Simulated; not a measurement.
# SiHO2 (doublet): PBE, r2SCAN, PBE0, B3LYP, wB97X-V over vertical spin and charge gaps and displaced geometries, cc-pVDZ

How well do these functionals follow the top wave-function level for SiHO2 (doublet) over vertical spin and charge gaps and displaced geometries?

The runs use an electronic-structure code, Gaussian basis; cc-pVDZ, all electrons in the functionals.

The runs, in order: PBE, r2SCAN, PBE0, B3LYP, wB97X-V, at charge 0, doublet; charge 0, quartet; charge 1, singlet; charge 1, triplet; displaced geometry v1; displaced geometry v2 (not every functional at every point).

16 further runs of the same task are left out: 3 for a known fault of the program, 4 that didn't finish, 9 set aside as unsound or not needed.

**1. The system**

The geometry is a PBE0/def2-TZVP stationary point (not a proven minimum).

4 atoms, charge 0, spin multiplicity 2.

Atoms are counted from 1 here; the program's logs count them from 0.

Bond lengths: O1–Si3 1.627 Å, O1–H4 0.965 Å, O2–Si3 1.525 Å. Angles: Si3–O1–H4 116.9°, O1–Si3–O2 127.5°.

Geometry (Å):

```
O     0.0000    0.1999    1.4346
O     0.0000    0.4066   -1.3852
Si    0.0000   -0.3871   -0.0832
H     0.0000    1.1595    1.5318
```

No dispersion term is added; wB97X-V holds VV10 nonlocal correlation. B3LYP takes the VWN-RPA correlation.

The geometry shown and the zero of energy belong to the point charge 0, doublet. The yardstick, UCCSDT(Q), and other wave-function levels (R restricted, U unrestricted, valence and pair active spaces) come from earlier runs.

**2. PBE, charge 0, doublet**

Contents of in.yaml:

```yaml
crystal:
  periodic: [false, false, false]
  atoms:
    - {symbol: O, position_ang: [0.000000, 0.199858, 1.434628]}
    - {symbol: O, position_ang: [0.000000, 0.406627, -1.385152]}
    - {symbol: Si, position_ang: [0.000000, -0.387106, -0.083158]}
    - {symbol: H, position_ang: [0.000000, 1.159459, 1.531796]}
basis:
  gaussian: {orbitals: cc-pVDZ}
magnetization: {spin_polarized: true, initial_magnetization: 1}
hamiltonian: {xc: {name: PBE}}
output: {orbitals: {seedname: orbitals}}
```

Command:

```bash
$ dft run in.yaml --threads 1 --pin off --events-out ev --progress --plain --max-ram 2393MiB
```

Log (excerpt; [...] marks lines left out):

```text
Functional definition: PBE
  name "PBE"
  cite "Perdew, Burke & Ernzerhof, Phys. Rev. Lett. 77, 3865 (1996) doi:10.1103/PhysRevLett.77.3865"
  parent pbe
[...]
566 factors; their error is unknown
[...]
mean field -11979.47491466 eV, -440.2375831341 hartree, gradient 1.2e-5 eV, S^2 0.753052; 0 other end points of the search recorded, 0 dependent functions left out
reference -11979.47494042 eV, -440.2375840808 hartree; 16, 15 occupied and 35, 36 virtual orbitals, 566 factors
Total energy: -11979.47494042 eV, -440.2375840808 hartree
```

Wall time 1.1 s (1 thread of Arm Neoverse V2, shared host).

From the report: ⟨S²⟩ of the determinant 0.753 (pure doublet: 0.75).

**3. PBE, charge 0, quartet**

Edit in.yaml of step 2 so:

```diff
@@ -9,3 +9,3 @@
   gaussian: {orbitals: cc-pVDZ}
-magnetization: {spin_polarized: true, initial_magnetization: 1}
+magnetization: {spin_polarized: true, initial_magnetization: 3}
 hamiltonian: {xc: {name: PBE}}
```

The command is unchanged.

Log (excerpt; [...] marks lines left out):

```text
Functional definition: PBE
  name "PBE"
  cite "Perdew, Burke & Ernzerhof, Phys. Rev. Lett. 77, 3865 (1996) doi:10.1103/PhysRevLett.77.3865"
  parent pbe
[...]
566 factors; their error is unknown
[...]
mean field -11974.36799643 eV, -440.0499073506 hartree, gradient 6.9e-6 eV, S^2 3.752711; 6 other end points of the search recorded, 0 dependent functions left out
reference -11974.36802474 eV, -440.0499083909 hartree; 17, 14 occupied and 34, 37 virtual orbitals, 566 factors
Total energy: -11974.36802474 eV, -440.0499083909 hartree
```

Run time: 5 s. Hardware: 1 thread of Arm Neoverse V2, shared host.

From the report: ⟨S²⟩ of the determinant 3.753 (pure quartet: 3.75).

From charge 0, doublet: +117.8 kcal/mol.

**4. PBE, charge 1, singlet**

Edit in.yaml of step 3 so:

```diff
@@ -9,3 +9,4 @@
   gaussian: {orbitals: cc-pVDZ}
-magnetization: {spin_polarized: true, initial_magnetization: 3}
+total_charge: 1
+magnetization: {spin_polarized: true, initial_magnetization: 0}
 hamiltonian: {xc: {name: PBE}}
```

Same command.

Log (excerpt; [...] marks lines left out):

```text
Functional definition: PBE
  name "PBE"
  cite "Perdew, Burke & Ernzerhof, Phys. Rev. Lett. 77, 3865 (1996) doi:10.1103/PhysRevLett.77.3865"
  parent pbe
[...]
566 factors; their error is unknown
[...]
mean field -11969.63301398 eV, -439.8758999549 hartree, gradient 6.6e-6 eV, S^2 0.000000; 6 other end points of the search recorded, 0 dependent functions left out
reference -11969.63303920 eV, -439.8759008819 hartree; 15, 15 occupied and 36, 36 virtual orbitals, 566 factors
Total energy: -11969.63303920 eV, -439.8759008819 hartree
```

It took 4.9 s on 1 thread of Arm Neoverse V2, shared host.

From the report: ⟨S²⟩ of the determinant 0.000 (pure singlet: 0.00).

From charge 0, doublet: +227.0 kcal/mol.

**5. PBE, charge 1, triplet**

Edit in.yaml of step 4 so:

```diff
@@ -10,3 +10,3 @@
 total_charge: 1
-magnetization: {spin_polarized: true, initial_magnetization: 0}
+magnetization: {spin_polarized: true, initial_magnetization: 2}
 hamiltonian: {xc: {name: PBE}}
```

The command is unchanged.

Log (excerpt; [...] marks lines left out):

```text
Functional definition: PBE
  name "PBE"
  cite "Perdew, Burke & Ernzerhof, Phys. Rev. Lett. 77, 3865 (1996) doi:10.1103/PhysRevLett.77.3865"
  parent pbe
[...]
566 factors; their error is unknown
[...]
mean field -11968.25216893 eV, -439.8251548353 hartree, gradient 2.5e-6 eV, S^2 2.004245; 6 other end points of the search recorded, 0 dependent functions left out
reference -11968.25219508 eV, -439.8251557964 hartree; 16, 14 occupied and 35, 37 virtual orbitals, 566 factors
Total energy: -11968.25219508 eV, -439.8251557964 hartree
```

It took 4.8 s on 1 thread of Arm Neoverse V2, shared host.

From the report: ⟨S²⟩ of the determinant 2.004 (pure triplet: 2.00).

From charge 0, doublet: +258.8 kcal/mol.

**6. PBE, displaced geometry v1**

Contents of in.yaml:

```yaml
crystal:
  periodic: [false, false, false]
  atoms:
    - {symbol: O, position_ang: [-0.020531, 0.184565, 1.462662]}
    - {symbol: O, position_ang: [-0.021364, 0.375191, -1.368271]}
    - {symbol: Si, position_ang: [0.026600, -0.359232, -0.108891]}
    - {symbol: H, position_ang: [-0.076177, 1.124519, 1.535866]}
basis:
  gaussian: {orbitals: cc-pVDZ}
magnetization: {spin_polarized: true, initial_magnetization: 1}
hamiltonian: {xc: {name: PBE}}
output: {orbitals: {seedname: orbitals}}
```

Launched as before.

Log (excerpt; [...] marks lines left out):

```text
Functional definition: PBE
  name "PBE"
  cite "Perdew, Burke & Ernzerhof, Phys. Rev. Lett. 77, 3865 (1996) doi:10.1103/PhysRevLett.77.3865"
  parent pbe
[...]
566 factors; their error is unknown
[...]
mean field -11979.17184795 eV, -440.2264456377 hartree, gradient 1.1e-5 eV, S^2 0.752815; 0 other end points of the search recorded, 0 dependent functions left out
reference -11979.17187387 eV, -440.2264465904 hartree; 16, 15 occupied and 35, 36 virtual orbitals, 566 factors
Total energy: -11979.17187387 eV, -440.2264465904 hartree
```

Run time: 1.1 s. Hardware: 1 thread of Arm Neoverse V2, shared host.

From the report: ⟨S²⟩ of the determinant 0.753 (pure doublet: 0.75).

From charge 0, doublet: +7.0 kcal/mol.

**7. PBE, displaced geometry v2**

Contents of in.yaml:

```yaml
crystal:
  periodic: [false, false, false]
  atoms:
    - {symbol: O, position_ang: [0.083836, 0.210030, 1.429665]}
    - {symbol: O, position_ang: [-0.081038, 0.425173, -1.378521]}
    - {symbol: Si, position_ang: [-0.004418, -0.400984, -0.084707]}
    - {symbol: H, position_ang: [0.078691, 1.090311, 1.548461]}
basis:
  gaussian: {orbitals: cc-pVDZ}
magnetization: {spin_polarized: true, initial_magnetization: 1}
hamiltonian: {xc: {name: PBE}}
output: {orbitals: {seedname: orbitals}}
```

Launched as before.

Log (excerpt; [...] marks lines left out):

```text
Functional definition: PBE
  name "PBE"
  cite "Perdew, Burke & Ernzerhof, Phys. Rev. Lett. 77, 3865 (1996) doi:10.1103/PhysRevLett.77.3865"
  parent pbe
[...]
566 factors; their error is unknown
[...]
mean field -11979.27279774 eV, -440.2301554743 hartree, gradient 6.1e-6 eV, S^2 0.753182; 0 other end points of the search recorded, 0 dependent functions left out
reference -11979.27282324 eV, -440.2301564115 hartree; 16, 15 occupied and 35, 36 virtual orbitals, 566 factors
Total energy: -11979.27282324 eV, -440.2301564115 hartree
```

It took 1.2 s on 1 thread of Arm Neoverse V2, shared host.

From the report: ⟨S²⟩ of the determinant 0.753 (pure doublet: 0.75).

From charge 0, doublet: +4.7 kcal/mol.

**8. r2SCAN, charge 0, doublet**

Contents of in.yaml:

```yaml
crystal:
  periodic: [false, false, false]
  atoms:
    - {symbol: O, position_ang: [0.000000, 0.199858, 1.434628]}
    - {symbol: O, position_ang: [0.000000, 0.406627, -1.385152]}
    - {symbol: Si, position_ang: [0.000000, -0.387106, -0.083158]}
    - {symbol: H, position_ang: [0.000000, 1.159459, 1.531796]}
basis:
  gaussian: {orbitals: cc-pVDZ}
magnetization: {spin_polarized: true, initial_magnetization: 1}
hamiltonian: {xc: {name: r2SCAN}}
output: {forces: true}
```

Launched as before.

Log:

```text
Functional definition: r2SCAN
  name "r2SCAN"
  cite "Furness, Kaplan, Ning, Perdew & Sun, J. Phys. Chem. Lett. 11, 8208 (2020) doi:10.1021/acs.jpclett.0c02405"
  cite "Furness, Kaplan, Ning, Perdew & Sun, J. Phys. Chem. Lett. 11, 9248 (2020) doi:10.1021/acs.jpclett.0c03077"
  parent r2scan
  parameter k0 = 0.174
  parameter k1 = 0.065
  parameter a1 = 4.9479
  exchange = r2scan_x(k0 = k0, k1 = k1, a1 = a1)
  correlation = r2scan_c
566 factors; their error is unknown
mean field evaluation 1: about -11973.9326 eV, gradient 5.4e1 eV
mean field evaluation 2: about -11882.3827 eV, gradient 1.3e2 eV
mean field evaluation 4: about -11984.6940 eV, gradient 9.9e0 eV
mean field evaluation 8: about -11985.0933 eV, gradient 6.5e-2 eV
mean field evaluation 16: about -11985.0652 eV, gradient 9.5e-5 eV
mean field -11985.06523648 eV, -440.4430236718 hartree, gradient 1.9e-5 eV, S^2 0.756767; 0 other end points of the search recorded, 0 dependent functions left out
the calculation of the forces begins
reference -11985.06524517 eV, -440.4430239909 hartree; 16, 15 occupied and 35, 36 virtual orbitals, 566 factors
Total energy: -11985.06524517 eV, -440.4430239909 hartree
Atom 0 at     0.000000     0.199858     1.434628 Å, force    -0.000000     0.103551     1.369441 eV/Å
Atom 1 at     0.000000     0.406627    -1.385152 Å, force    -0.000000     1.045654    -1.744905 eV/Å
Atom 2 at     0.000000    -0.387106    -0.083158 Å, force     0.000000    -1.558191     0.351279 eV/Å
Atom 3 at     0.000000     1.159459     1.531796 Å, force     0.000000     0.408986     0.024185 eV/Å
Dipole moment:     0.000000     0.038123     0.535347 e Å
```

Run time: 3.1 s. Hardware: 1 thread of Arm Neoverse V2, shared host.

From the report: ⟨S²⟩ of the determinant 0.757 (pure doublet: 0.75).

**9. r2SCAN, charge 0, quartet**

Edit in.yaml of step 8 so:

```diff
@@ -9,3 +9,3 @@
   gaussian: {orbitals: cc-pVDZ}
-magnetization: {spin_polarized: true, initial_magnetization: 1}
+magnetization: {spin_polarized: true, initial_magnetization: 3}
 hamiltonian: {xc: {name: r2SCAN}}
```

Same command.

Log:

```text
Functional definition: r2SCAN
  name "r2SCAN"
  cite "Furness, Kaplan, Ning, Perdew & Sun, J. Phys. Chem. Lett. 11, 8208 (2020) doi:10.1021/acs.jpclett.0c02405"
  cite "Furness, Kaplan, Ning, Perdew & Sun, J. Phys. Chem. Lett. 11, 9248 (2020) doi:10.1021/acs.jpclett.0c03077"
  parent r2scan
  parameter k0 = 0.174
  parameter k1 = 0.065
  parameter a1 = 4.9479
  exchange = r2scan_x(k0 = k0, k1 = k1, a1 = a1)
  correlation = r2scan_c
566 factors; their error is unknown
mean field evaluation 1: about -11975.3031 eV, gradient 3.7e1 eV
mean field evaluation 2: about -11953.5811 eV, gradient 7.5e1 eV
mean field evaluation 4: about -11979.8381 eV, gradient 5.4e0 eV
mean field evaluation 8: about -11980.0199 eV, gradient 1.8e-1 eV
mean field evaluation 16: about -11979.9916 eV, gradient 2.2e-4 eV
mean field evaluation 32: about -11980.1961 eV, gradient 5.8e-4 eV
mean field evaluation 64: about -11980.1224 eV, gradient 2.4e-1 eV
mean field -11980.19610392 eV, -440.2640863506 hartree, gradient 4.7e-7 eV, S^2 3.755762; 5 other end points of the search recorded, 0 dependent functions left out
the calculation of the forces begins
reference -11980.19611338 eV, -440.2640866981 hartree; 17, 14 occupied and 34, 37 virtual orbitals, 566 factors
Total energy: -11980.19611338 eV, -440.2640866981 hartree
Atom 0 at     0.000000     0.199858     1.434628 Å, force     0.000000     1.133417     2.320947 eV/Å
Atom 1 at     0.000000     0.406627    -1.385152 Å, force    -0.000000     5.276058    -7.831799 eV/Å
Atom 2 at     0.000000    -0.387106    -0.083158 Å, force     0.000000    -6.708284     5.389618 eV/Å
Atom 3 at     0.000000     1.159459     1.531796 Å, force    -0.000000     0.298808     0.121234 eV/Å
Dipole moment:     0.000000     0.304068     0.155799 e Å
```

Wall time 13 s (1 thread of Arm Neoverse V2, shared host).

From the report: ⟨S²⟩ of the determinant 3.756 (pure quartet: 3.75).

From charge 0, doublet: +112.3 kcal/mol.

**10. r2SCAN, charge 1, singlet**

Edit in.yaml of step 9 so:

```diff
@@ -9,3 +9,4 @@
   gaussian: {orbitals: cc-pVDZ}
-magnetization: {spin_polarized: true, initial_magnetization: 3}
+total_charge: 1
+magnetization: {spin_polarized: true, initial_magnetization: 0}
 hamiltonian: {xc: {name: r2SCAN}}
```

Same command.

Log:

```text
Functional definition: r2SCAN
  name "r2SCAN"
  cite "Furness, Kaplan, Ning, Perdew & Sun, J. Phys. Chem. Lett. 11, 8208 (2020) doi:10.1021/acs.jpclett.0c02405"
  cite "Furness, Kaplan, Ning, Perdew & Sun, J. Phys. Chem. Lett. 11, 9248 (2020) doi:10.1021/acs.jpclett.0c03077"
  parent r2scan
  parameter k0 = 0.174
  parameter k1 = 0.065
  parameter a1 = 4.9479
  exchange = r2scan_x(k0 = k0, k1 = k1, a1 = a1)
  correlation = r2scan_c
566 factors; their error is unknown
mean field evaluation 1: about -11946.5589 eV, gradient 8.4e1 eV
mean field evaluation 2: about -11772.8448 eV, gradient 1.7e2 eV
mean field evaluation 4: about -11968.5276 eV, gradient 4.2e1 eV
mean field evaluation 8: about -11974.9717 eV, gradient 1.4e-1 eV
mean field evaluation 16: about -11974.9433 eV, gradient 7.3e-5 eV
mean field evaluation 32: about -11966.2686 eV, gradient 2.2e1 eV
mean field -11974.98168870 eV, -440.0724601257 hartree, gradient 1.7e-5 eV, S^2 0.254961; 4 other end points of the search recorded, 0 dependent functions left out
the calculation of the forces begins
reference -11974.98169726 eV, -440.0724604400 hartree; 15, 15 occupied and 36, 36 virtual orbitals, 566 factors
Total energy: -11974.98169726 eV, -440.0724604400 hartree
Atom 0 at     0.000000     0.199858     1.434628 Å, force    -0.000000    -2.134805     0.002161 eV/Å
Atom 1 at     0.000000     0.406627    -1.385152 Å, force    -0.000000     0.154002    -2.325647 eV/Å
Atom 2 at     0.000000    -0.387106    -0.083158 Å, force     0.000000     1.015590     2.347562 eV/Å
Atom 3 at     0.000000     1.159459     1.531796 Å, force     0.000000     0.965213    -0.024077 eV/Å
Dipole moment:     0.000000    -0.296485     0.367508 e Å
```

It took 6.5 s on 1 thread of Arm Neoverse V2, shared host.

From the report: ⟨S²⟩ of the determinant 0.255 (pure singlet: 0.00).

From charge 0, doublet: +232.5 kcal/mol.

**11. r2SCAN, charge 1, triplet**

Edit in.yaml of step 10 so:

```diff
@@ -10,4 +10,3 @@
 total_charge: 1
-magnetization: {spin_polarized: true, initial_magnetization: 0}
+magnetization: {spin_polarized: true, initial_magnetization: 2}
 hamiltonian: {xc: {name: r2SCAN}}
-output: {forces: true}
```

Same command.

Log (excerpt; [...] marks lines left out):

```text
Functional definition: r2SCAN
  name "r2SCAN"
  cite "Furness, Kaplan, Ning, Perdew & Sun, J. Phys. Chem. Lett. 11, 8208 (2020) doi:10.1021/acs.jpclett.0c02405"
  cite "Furness, Kaplan, Ning, Perdew & Sun, J. Phys. Chem. Lett. 11, 9248 (2020) doi:10.1021/acs.jpclett.0c03077"
  parent r2scan
[...]
566 factors; their error is unknown
[...]
mean field -11973.90634829 eV, -440.0329420944 hartree, gradient 5.5e-6 eV, S^2 2.007660; 4 other end points of the search recorded, 0 dependent functions left out
reference -11973.90635701 eV, -440.0329424149 hartree; 16, 14 occupied and 35, 37 virtual orbitals, 566 factors
Total energy: -11973.90635701 eV, -440.0329424149 hartree
```

Wall time 8.5 s (1 thread of Arm Neoverse V2, shared host).

From the report: ⟨S²⟩ of the determinant 2.008 (pure triplet: 2.00).

From charge 0, doublet: +257.3 kcal/mol.

**12. r2SCAN, displaced geometry v1**

Contents of in.yaml:

```yaml
crystal:
  periodic: [false, false, false]
  atoms:
    - {symbol: O, position_ang: [-0.020531, 0.184565, 1.462662]}
    - {symbol: O, position_ang: [-0.021364, 0.375191, -1.368271]}
    - {symbol: Si, position_ang: [0.026600, -0.359232, -0.108891]}
    - {symbol: H, position_ang: [-0.076177, 1.124519, 1.535866]}
basis:
  gaussian: {orbitals: cc-pVDZ}
magnetization: {spin_polarized: true, initial_magnetization: 1}
hamiltonian: {xc: {name: r2SCAN}}
output: {forces: true}
```

Launched as before.

Log:

```text
Functional definition: r2SCAN
  name "r2SCAN"
  cite "Furness, Kaplan, Ning, Perdew & Sun, J. Phys. Chem. Lett. 11, 8208 (2020) doi:10.1021/acs.jpclett.0c02405"
  cite "Furness, Kaplan, Ning, Perdew & Sun, J. Phys. Chem. Lett. 11, 9248 (2020) doi:10.1021/acs.jpclett.0c03077"
  parent r2scan
  parameter k0 = 0.174
  parameter k1 = 0.065
  parameter a1 = 4.9479
  exchange = r2scan_x(k0 = k0, k1 = k1, a1 = a1)
  correlation = r2scan_c
566 factors; their error is unknown
mean field evaluation 1: about -11973.6383 eV, gradient 5.5e1 eV
mean field evaluation 2: about -11892.7422 eV, gradient 1.3e2 eV
mean field evaluation 4: about -11984.4066 eV, gradient 1.0e1 eV
mean field evaluation 8: about -11984.8298 eV, gradient 1.8e-1 eV
mean field evaluation 16: about -11984.8015 eV, gradient 8.4e-5 eV
mean field -11984.80153289 eV, -440.4333327433 hartree, gradient 8.5e-5 eV, S^2 0.755893; 0 other end points of the search recorded, 0 dependent functions left out
the calculation of the forces begins
reference -11984.80154164 eV, -440.4333330649 hartree; 16, 15 occupied and 35, 36 virtual orbitals, 566 factors
Total energy: -11984.80154164 eV, -440.4333330649 hartree
Atom 0 at    -0.020531     0.184565     1.462662 Å, force     0.084053    -1.324425     0.177490 eV/Å
Atom 1 at    -0.021364     0.375191    -1.368271 Å, force    -0.216384     3.368415    -5.549999 eV/Å
Atom 2 at     0.026600    -0.359232    -0.108891 Å, force     0.233695    -3.644231     5.178396 eV/Å
Atom 3 at    -0.076177     1.124519     1.535866 Å, force    -0.101364     1.600241     0.194113 eV/Å
Dipole moment:    -0.000512     0.043399     0.476202 e Å
```

Run time: 3.2 s. Hardware: 1 thread of Arm Neoverse V2, shared host.

From the report: ⟨S²⟩ of the determinant 0.756 (pure doublet: 0.75).

From charge 0, doublet: +6.1 kcal/mol.

**13. r2SCAN, displaced geometry v2**

Contents of in.yaml:

```yaml
crystal:
  periodic: [false, false, false]
  atoms:
    - {symbol: O, position_ang: [0.083836, 0.210030, 1.429665]}
    - {symbol: O, position_ang: [-0.081038, 0.425173, -1.378521]}
    - {symbol: Si, position_ang: [-0.004418, -0.400984, -0.084707]}
    - {symbol: H, position_ang: [0.078691, 1.090311, 1.548461]}
basis:
  gaussian: {orbitals: cc-pVDZ}
magnetization: {spin_polarized: true, initial_magnetization: 1}
hamiltonian: {xc: {name: r2SCAN}}
```

Launched as before.

Log (excerpt; [...] marks lines left out):

```text
Functional definition: r2SCAN
  name "r2SCAN"
  cite "Furness, Kaplan, Ning, Perdew & Sun, J. Phys. Chem. Lett. 11, 8208 (2020) doi:10.1021/acs.jpclett.0c02405"
  cite "Furness, Kaplan, Ning, Perdew & Sun, J. Phys. Chem. Lett. 11, 9248 (2020) doi:10.1021/acs.jpclett.0c03077"
  parent r2scan
[...]
566 factors; their error is unknown
[...]
mean field -11984.88221238 eV, -440.4362976600 hartree, gradient 2.7e-5 eV, S^2 0.757212; 0 other end points of the search recorded, 0 dependent functions left out
reference -11984.88222097 eV, -440.4362979757 hartree; 16, 15 occupied and 35, 36 virtual orbitals, 566 factors
Total energy: -11984.88222097 eV, -440.4362979757 hartree
```

It took 3 s on 1 thread of Arm Neoverse V2, shared host.

From the report: ⟨S²⟩ of the determinant 0.757 (pure doublet: 0.75).

From charge 0, doublet: +4.2 kcal/mol.

(Part 1 of 3 ends here.)
